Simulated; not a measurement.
# SiH₂S₂: a spread of methods and bases, part 2 of 2

Gaussian basis; the settings change from run to run. The steps go on from the part before.

**7. wB97M-V/def2-TZVPD**

Set apart from the defaults: a grid of angular degree 23.

Input file in.yaml:

```yaml
crystal:
  periodic: [false, false, false]
  atoms:
    - {symbol: Si, position_ang: [-0.240247, 0.214394, -0.210251]}
    - {symbol: S, position_ang: [1.730736, -0.309945, 0.266533]}
    - {symbol: S, position_ang: [0.066736, -1.347206, 1.151438]}
    - {symbol: H, position_ang: [-0.743894, -0.126035, -1.556382]}
    - {symbol: H, position_ang: [-0.763429, 1.495092, 0.307161]}
basis:
  gaussian: {orbitals: def2-TZVPD, final_grid: {core_spheres: 8, valence_spheres: 7, degree: 23}}
hamiltonian: {xc: {name: wB97M-V}}
output: {forces: true}
```

Started as:

```bash
$ dft run in.yaml --threads 2 --pin off --events-out ev --progress --plain --max-ram 4352MiB
```

Log:

```text
Functional definition: wB97M-V
  name "wB97M-V"
  cite "Mardirossian & Head-Gordon, J. Chem. Phys. 144, 214110 (2016) doi:10.1063/1.4952647"
  cite "Becke, J. Chem. Phys. 107, 8554 (1997) doi:10.1063/1.475007"
  cite "Vydrov & Van Voorhis, J. Chem. Phys. 133, 244103 (2010) doi:10.1063/1.3521275"
  # Of w^i u^j: cxij and so on, Table III.
  parameter omega = 0.3/bohr
  parameter cx = 0.15
  parameter cx01 = 1.007
  parameter cx10 = 0.259
  parameter css00 = 0.443
  parameter css04 = -1.437
  parameter css10 = -4.535
  parameter css20 = -3.390
  parameter css43 = 4.278
  parameter cos00 = 1.000
  parameter cos10 = 1.358
  parameter cos20 = 2.924
  parameter cos21 = -8.812
  parameter cos60 = -1.390
  parameter cos61 = 9.142
  parameter b = 6.0
  parameter c = 0.01
  gx(w, u) = 1 - cx + cx01*u + cx10*w
  gss(w, u) = css00 + css04*u^4 + css10*w + css20*w^2 + css43*w^4*u^3
  gos(w, u) = cos00 + cos10*w + (cos20 + cos21*u)*w^2 + (cos60 + cos61*u)*w^6
  exchange = spin_sum(e_x_unif_sr(omega)*gx(b97_w, b97_u_x)) + cx*exact_x_sr(omega) + exact_x_lr(omega)
  correlation = spin_sum(e_c_pw_mod_same_spin*gss(b97_w, b97_u_same))
      + integral(e_c_pw_mod_opposite_spin*gos(b97_w_opposite, b97_u_opposite)) + vv10(b, c)
978 factors; their error is unknown
260 factors; integrals over basis functions are off by at most 3.1e-5 eV
mean field evaluation 1: about -29580.3330 eV, gradient 1.2e1 eV
mean field evaluation 2: about -29580.6783 eV, gradient 7.5e0 eV
mean field evaluation 4: about -29580.8110 eV, gradient 4.1e-1 eV
mean field evaluation 8: about -29580.8492 eV, gradient 7.4e-2 eV
mean field evaluation 16: about -29580.8492 eV, gradient 3.3e-5 eV
mean field -29580.84918792 eV, -1087.0761570364 hartree, gradient 3.0e-5 eV, S^2 0.000000; 0 other end points of the search recorded, 0 dependent functions left out
the calculation of the forces begins
reference -29580.84926053 eV, -1087.0761597046 hartree; 24, 24 occupied and 129, 129 virtual orbitals, 978 factors
Total energy: -29580.84926053 eV, -1087.0761597046 hartree
Atom 0 at    -0.240247     0.214394    -0.210251 Å, force    -0.141860     0.129901    -0.114490 eV/Å
Atom 1 at     1.730736    -0.309945     0.266533 Å, force     0.085744     0.039812    -0.033724 eV/Å
Atom 2 at     0.066736    -1.347206     1.151438 Å, force    -0.068016    -0.056046     0.048032 eV/Å
Atom 3 at    -0.743894    -0.126035    -1.556382 Å, force     0.060836     0.044760     0.166883 eV/Å
Atom 4 at    -0.763429     1.495092     0.307161 Å, force     0.063295    -0.158427    -0.066701 eV/Å
Dipole moment:    -0.265241     0.242882    -0.214067 e Å
```

It took 4.3 s on 2 threads of Arm Neoverse V2, shared host; peak memory 0.38 GiB.

Largest force 0.224 eV/Å, dipole 2.01 D.

**8. B2PLYP/6-31++G****

This run has charge -1, multiplicity 2.

in.yaml, as its differences from that of step 7:

```diff
@@ -9,4 +9,6 @@
 basis:
-  gaussian: {orbitals: def2-TZVPD, final_grid: {core_spheres: 8, valence_spheres: 7, degree: 23}}
-hamiltonian: {xc: {name: wB97M-V}}
+  gaussian: {orbitals: "6-31++G**"}
+total_charge: -1
+magnetization: {spin_polarized: true, initial_magnetization: 1}
+hamiltonian: {xc: {name: B2PLYP}}
 output: {forces: true}
```

The command is unchanged.

Log:

```text
Functional definition: B2PLYP
  name "B2PLYP"
  cite "Grimme, J. Chem. Phys. 124, 034108 (2006) doi:10.1063/1.2148954"
  cite "Becke, Phys. Rev. A 38, 3098 (1988) doi:10.1103/PhysRevA.38.3098"
  cite "Lee, Yang & Parr, Phys. Rev. B 37, 785 (1988) doi:10.1103/PhysRevB.37.785"
  parameter a = 0.53
  parameter c = 0.27
  exchange = (1 - a)*b88_x + a*exact_x
  correlation = (1 - c)*lyp_c + c*(mp2_os + mp2_ss)
687 factors; integrals over basis functions are off by at most 6.9e-4 eV
mean field evaluation 1: about -29564.6436 eV, gradient 9.7e0 eV
mean field evaluation 2: about -29564.7055 eV, gradient 9.7e0 eV
mean field evaluation 4: about -29565.3841 eV, gradient 9.0e-1 eV
mean field evaluation 8: about -29565.3957 eV, gradient 1.1e-1 eV
mean field evaluation 16: about -29565.3977 eV, gradient 1.0e-3 eV
mean field evaluation 32: about -29565.3122 eV, gradient 1.2e0 eV
mean field -29565.39768861 eV, -1086.5083249100 hartree, gradient 8.2e-6 eV, S^2 0.753106; 4 other end points of the search recorded, 0 dependent functions left out
15 core orbitals not correlated: weight in the atoms' cores, before any rotation towards them, 1.000 or more for the frozen orbitals, at most 0.000 for the correlated occupied ones
reference -29565.39783254 eV, -1086.5083301994 hartree; 10, 9 occupied and 56, 57 virtual orbitals, 687 factors
second order -12.03435482 eV of doubles, -0.00000000 eV of singles
the calculation of the forces begins
Total energy: -29568.64710834 eV, -1086.6277388827 hartree
Atom 0 at    -0.240247     0.214394    -0.210251 Å, force     0.351334    -0.321717     0.283550 eV/Å
Atom 1 at     1.730736    -0.309945     0.266533 Å, force     3.402591     2.252240    -1.923620 eV/Å
Atom 2 at     0.066736    -1.347206     1.151438 Å, force    -3.573107    -2.096099     1.786002 eV/Å
Atom 3 at    -0.743894    -0.126035    -1.556382 Å, force    -0.090851     0.119053    -0.031272 eV/Å
Atom 4 at    -0.763429     1.495092     0.307161 Å, force    -0.089967     0.046523    -0.114660 eV/Å
Dipole moment:    -0.178354     0.163319    -0.143944 e Å
```

It took 7.5 s on 2 threads of Arm Neoverse V2, shared host.

Largest force 4.511 eV/Å, ⟨S²⟩ 0.753.

**9. CAM-B3LYP/def2-SVPD**

Set apart from the defaults: finite nuclei, D3(BJ) dispersion.

in.yaml, as its differences from that of step 8:

```diff
@@ -9,6 +9,3 @@
 basis:
-  gaussian: {orbitals: "6-31++G**"}
-total_charge: -1
-magnetization: {spin_polarized: true, initial_magnetization: 1}
-hamiltonian: {xc: {name: B2PLYP}}
-output: {forces: true}
+  gaussian: {orbitals: def2-SVPD, nuclear_model: gaussian}
+hamiltonian: {xc: {name: CAM-B3LYP}, dispersion: d3bj}
```

Same command.

Log:

```text
Functional definition: CAM-B3LYP
  name "CAM-B3LYP"
  cite "Yanai, Tew & Handy, Chem. Phys. Lett. 393, 51 (2004) doi:10.1016/j.cplett.2004.06.011"
  cite "Iikura, Tsuneda, Yanai & Hirao, J. Chem. Phys. 115, 3540 (2001) doi:10.1063/1.1383587"
  cite "Becke, Phys. Rev. A 38, 3098 (1988) doi:10.1103/PhysRevA.38.3098"
  cite "Lee, Yang & Parr, Phys. Rev. B 37, 785 (1988) doi:10.1103/PhysRevB.37.785"
  cite "Vosko, Wilk & Nusair, Can. J. Phys. 58, 1200 (1980) doi:10.1139/p80-159"
  parameter alpha = 0.19
  parameter beta = 0.46
  parameter omega = 0.33/bohr
  parameter ac = 0.81
  # Exact exchange under (alpha + beta erf(omega r))/r, Becke's under what is left of 1/r.
  exchange = (1 - alpha - beta)*b88_x + beta*b88_x_sr(omega) + alpha*exact_x + beta*exact_x_lr(omega)
  correlation = (1 - ac)*vwn5_c + ac*lyp_c
915 factors; their error is unknown
358 factors; integrals over basis functions are off by at most 2.2e-5 eV
mean field evaluation 1: about -29572.1522 eV, gradient 1.2e1 eV
mean field evaluation 2: about -29572.3615 eV, gradient 9.6e0 eV
mean field evaluation 4: about -29572.6384 eV, gradient 3.9e-1 eV
mean field evaluation 8: about -29572.8157 eV, gradient 5.4e-3 eV
mean field -29572.81574746 eV, -1086.7809335448 hartree, gradient 1.3e-5 eV, S^2 0.000000; 0 other end points of the search recorded, 0 dependent functions left out
reference -29572.81586416 eV, -1086.7809378334 hartree; 24, 24 occupied and 70, 70 virtual orbitals, 915 factors
Total energy: -29572.94659443 eV, -1086.7857420821 hartree
```

Wall time 1.3 s (2 threads of Arm Neoverse V2, shared host).

**10. B2GP-PLYP/def2-TZVPD**

This run has the search for lower states set to off.

in.yaml, as its differences from that of step 9:

```diff
@@ -9,3 +9,4 @@
 basis:
-  gaussian: {orbitals: def2-SVPD, nuclear_model: gaussian}
-hamiltonian: {xc: {name: CAM-B3LYP}, dispersion: d3bj}
+  gaussian: {orbitals: def2-TZVPD}
+hamiltonian: {xc: {name: B2GP-PLYP}}
+scf: {lower_state_search: off}
```

Launched as before.

Log:

```text
Functional definition: B2GP-PLYP
  name "B2GP-PLYP"
  cite "Karton, Tarnopolsky, Lamère, Schatz & Martin, J. Phys. Chem. A 112, 12868 (2008) doi:10.1021/jp801805p"
  cite "Becke, Phys. Rev. A 38, 3098 (1988) doi:10.1103/PhysRevA.38.3098"
  cite "Lee, Yang & Parr, Phys. Rev. B 37, 785 (1988) doi:10.1103/PhysRevB.37.785"
  parameter a = 0.65
  parameter c = 0.36
  exchange = (1 - a)*b88_x + a*exact_x
  correlation = (1 - c)*lyp_c + c*(mp2_os + mp2_ss)
these checks for a lower state are left out or cut short: stability, starts, cluster_reference, orbital_swaps, neighbouring_geometries, increment
971 factors; integrals over basis functions are off by at most 5.8e-4 eV
mean field evaluation 1: about -29562.7170 eV, gradient 1.1e1 eV
mean field evaluation 2: about -29563.0442 eV, gradient 1.1e1 eV
mean field evaluation 4: about -29563.4951 eV, gradient 2.0e0 eV
mean field evaluation 8: about -29563.5086 eV, gradient 8.8e-2 eV
mean field evaluation 16: about -29563.5087 eV, gradient 1.6e-4 eV
mean field -29563.50872614 eV, -1086.4389068199 hartree, gradient 5.5e-7 eV, S^2 0.000000; 0 other end points of the search recorded, 0 dependent functions left out
15 core orbitals not correlated: weight in the atoms' cores, before any rotation towards them, 1.000 or more for the frozen orbitals, at most 0.000 for the correlated occupied ones
reference -29563.50885149 eV, -1086.4389114261 hartree; 9, 9 occupied and 129, 129 virtual orbitals, 971 factors
second order -14.47004883 eV of doubles, -0.00000000 eV of singles
Total energy: -29568.71806906 eV, -1086.6303466411 hartree
Checks for a lower state left out: stability, starts, cluster_reference, orbital_swaps, neighbouring_geometries, increment
```

It took 1.9 s on 2 threads of Arm Neoverse V2, shared host; peak memory 0.28 GiB.

**11. The runs in one table**

```tsv
level	charge	multiplicity	geometry	functions	energy (eV)	time
B3LYP5/STO-3G	0	1	relaxed	29	-29244.401	0.4 s
SVWN5/6-31G*	0	1	relaxed	61	-29473.911	0.3 s
wB97/def2-TZVPD	1	2	relaxed	153	-29640.684	42 s
r2SCAN/pcseg-2	0	1	relaxed	130	-29580.753	2.6 s
PBE0-DH/def2-SVPD	0	1	relaxed	94	-29559.590	1.6 s
wB97M-V/def2-TZVPD	0	1	relaxed	153	-29580.849	4.3 s
B2PLYP/6-31++G**	-1	2	relaxed	81	-29568.647	7.5 s
CAM-B3LYP/def2-SVPD	0	1	relaxed	94	-29572.947	1.3 s
B2GP-PLYP/def2-TZVPD	0	1	relaxed	153	-29568.718	1.9 s
```

**12. What came out**

What follows sums up all 2 parts.

| quantity | value |
| --- | --- |
| runs | 9 |
| quickest | SVWN5/6-31G*, 0.3 s |
| slowest | wB97/def2-TZVPD, 42 s |
| spread of total energies, same state and geometry | 336.4 eV |
| dipole, same state and geometry | 1.69 to 2.35 D |

What this shows: wB97/def2-TZVPD took 138 times as long as SVWN5/6-31G*. The jobs differ in tasks and options as well as level. Total energies at one charge and spin differ by 336 eV between levels, so only differences within one level mean anything. At the PBE0-D4/def2-TZVP geometry and in the same state, runs without warnings or point charges leave forces up to 1.40 eV/Å (B3LYP5/STO-3G). At that geometry and state the dipole changes by 39 % between the lowest and highest value.
